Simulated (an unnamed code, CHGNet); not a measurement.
## 1T (CdI2-type) PtS2: properties by level of theory

Reference values: lattice constant a 3.542 Å (measured, temperature not stated, no zero-point or thermal correction; as tabulated in Björkman (2014), arXiv:1406.2436); lattice parameter c 5.036 Å (measured, temperature not stated, zero-point anharmonic expansion removed (computed with revB86b-DF2); no thermal correction; as tabulated in Björkman (2014), arXiv:1406.2436).

```json
[
 {"level (code)": "CHGNet 0.3.0", "lattice constant a (Å)": "___", "c axis length (Å)": "6.210"},
 {"level (code)": "PBE+SOC (unnamed code)", "lattice constant a (Å)": "3.575", "c axis length (Å)": "___"},
 {"level (code)": "rVV10 (unnamed code)", "lattice constant a (Å)": "___", "c axis length (Å)": "5.034"},
 {"level (code)": "r²SCAN+SOC (unnamed code)", "lattice constant a (Å)": "3.546", "c axis length (Å)": "___"},
 {"level (code)": "HSE06 (unnamed code)", "lattice constant a (Å)": "3.526", "c axis length (Å)": "6.402"},
 {"level (code)": "HSE06-D3(BJ) (unnamed code)", "lattice constant a (Å)": "3.534", "c axis length (Å)": "4.690"}
]
```

Problem. What belongs in the gaps?

Solution. 
- CHGNet 0.3.0, lattice constant a (Å): 3.580
- PBE+SOC (unnamed code), c axis length (Å): 6.478
- rVV10 (unnamed code), lattice constant a (Å): 3.625
- r²SCAN+SOC (unnamed code), c axis length (Å): 5.632

Differences from the reference values (errors of the level alone only where the reference is corrected to a static lattice):

```csv
level,lattice constant a (%),lattice parameter c (%)
CHGNet 0.3.0,+1.07,+23
PBE+SOC,+0.93,+29
rVV10,+2.34,-0.04
r²SCAN+SOC,+0.11,+11.8
HSE06,-0.45,+27
HSE06-D3(BJ),-0.23,-6.87
```

Nearest: lattice constant a, not ranked (reference at room or unstated temperature); lattice parameter c, not ranked (reference at room or unstated temperature).

Machine-learned potentials (CHGNet 0.3.0) are trained on DFT data: a solid inside that data is no test of them.

Caveats: for a layered or molecular solid the relaxed cell lies over 5 % above the published volume, where the minimum can be shallow (CHGNet 0.3.0, PBE+SOC, r²SCAN+SOC, HSE06); the cell comes from a level without a dispersion term, which matters for the spacing of layers, chains or molecules (PBE+SOC, r²SCAN+SOC, HSE06); the cell moved over 20 % in volume from its start (CHGNet 0.3.0). The unnamed code's density-functional and Hartree–Fock values are scalar-relativistic unless marked +SOC, with PAW data made under PBE.

Differences are worked out from the printed values.

The computed numbers hold no vibrational or temperature effects.
